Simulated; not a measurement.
# Property card for SnSe2

SnSe$_{2}$:
```yaml
crystal:
  lattice:
    - [3.82903, 0.00000, 0.00000]
    - [-1.91452, 3.31604, 0.00000]
    - [0.00000, 0.00000, 6.28500]
  atoms:
    - { symbol: Sn, position: [0.00000, 0.00000, 0.00000] }
    - { symbol: Se, position: [0.33333, 0.66667, 0.25038] }
    - { symbol: Se, position: [0.66667, 0.33333, 0.74962] }
```

Space group P-3m1 (No. 164), CdI2 type; conventional cell a = b = 3.829 Å, c = 6.285 Å, α = β = 90.00°, γ = 120.00°.

Method: the unnamed program at the r²SCAN+D4 level (PAW). Structure relaxed to zero pressure with the same functional. Other levels are named where they apply.

**Cell and energy**

- Volume per atom: 26.60 Å³
- Density: 5.76 g/cm³
- Formation energy from the elements (no fitted shifts): -0.44 eV/atom

**Electronic structure**

* **Band gap**: 0.96 eV (indirect)
* **Valence-band maximum**: off the standard path, at k = (0.000, 0.154, -0.138) in fractions of the reciprocal vectors
* **Conduction-band minimum**: off the standard path, at k = (0.000, -0.461, -0.346) in fractions of the reciprocal vectors
* **Smallest direct gap on the standard path**: 1.49 eV
* **Electron effective mass**: 0.20, 0.45, 0.63 mₑ (principal values)
* **Electron effective mass with spin–orbit coupling**: 0.20, 0.45, 0.64 mₑ (principal values)
* **Hole effective mass**: 0.18, 1.1, 3.1 mₑ (principal values)
* **Hole effective mass with spin–orbit coupling**: 0.32, 0.66, 1.7 mₑ (principal values)
* **HSE06 gap on the r²SCAN+D4 cell**: 1.30 eV
* **Gap with spin–orbit coupling**: 0.89 eV

**Mechanics**

- Bulk modulus (Birch–Murnaghan fit) = 21.7 GPa
- Pressure derivative B′ = 11.9
- Elastic constants (relaxed ions, GPa) = C11 = 110, C12 = 29.2, C13 = 10.9, C14 = -0.8, C33 = 24.7, C44 = 8.0
- Mechanical stability = stable (all eigenvalues of C positive)
- Hill bulk and shear moduli = 30.3 and 18.8 GPa
- Young's modulus = 46.7 GPa
- Poisson's ratio = 0.24
- Debye temperature from the elastic constants = 200 K

**Phonons**

- Highest zone-centre frequency (without LO–TO term): 31.1 meV
- Zone-centre stability: no imaginary mode at Γ

**Charges**

Bader charges: Sn +1.38, Se -0.69 e

Measured values beside these (the calculation is for a static lattice, so differences also hold thermal and zero-point effects unless the basis says static lattice):

| quantity | measured | r²SCAN+D4 | basis and source |
|---|---|---|---|
| gap (eV) | 0.98 | 0.96 (0.89 with spin–orbit coupling); HSE06 1.30 | indirect; temperature not stated; as given in Joseph M. Gonzalez, Ivan I. Oleynik, Physical review. B. (2016), arXiv:1609.04381 |
| c (Å) | 6.140 | 6.285 | temperature not stated; as given in Joseph M. Gonzalez, Ivan I. Oleynik, Physical review. B. (2016), arXiv:1609.04381 |
| ΔH_f (eV/atom) | -0.43 | -0.44 | room temperature; 298 K; as given in Yubo Zhang, Daniil A. Kitchaev, Julia Yang et al., npj Computational Materials (2018), doi:10.1038/s41524-018-0065-z |

The cell was relaxed with r²SCAN+D4 under the symmetry of its start. The references are the lowest solids computed at this level, not always the standard phases. Scalar-relativistic: spin–orbit coupling is off unless named, which matters more the heavier the elements.

Potentials: the later of the program's two PAW sets.
